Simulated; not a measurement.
Antiferromagnetic bcc Cr, treated with PBE0 (PAW).

Settings: plane-wave cutoff 460 eV, 10×10×10 k mesh, Fermi–Dirac smearing 0.05 eV, spin-polarised with opposed moments, scalar-relativistic PAW data made under PBE.

The volume scan:

```tsv
V (Å³/atom)	E − E_lowest (meV/atom)
13.409	12.29
13.762	2.88
14.166	0.00
14.467	2.62
14.820	10.07
```

Q: Fit the third-order Birch–Murnaghan equation and give B0 and B′.

A: V0 = 14.114 Å³/atom, B0 = 101 GPa, B′ = 5.0 (fit to the energies at full precision).

Measured, for comparison: bulk modulus 194 GPa (corrected for temperature and zero-point phonon effects, sources range from 174 to 205; as tabulated in Levämäki et al. (2014), arXiv:1402.3671); equilibrium volume per atom 11.91 Å³/atom (corrected for temperature and zero-point phonon effects; as tabulated in Levämäki et al. (2014), arXiv:1402.3671). Computed less measured: bulk modulus -48 % (-42 % to -51 % over the range), equilibrium volume per atom +18.5 %.

Note: this PBE0 solution has moments of about 3 μB per atom and a gap of 0.42 eV on the k mesh, whereas real chromium is a metal with small moments, so the volume and bulk modulus belong to a strongly over-magnetised state; the commensurate order stands in for chromium's spin-density wave; the collinear magnetic order is the start's and need not be the measured one.

Computed values are for the static lattice.

The program is an electronic-structure code.
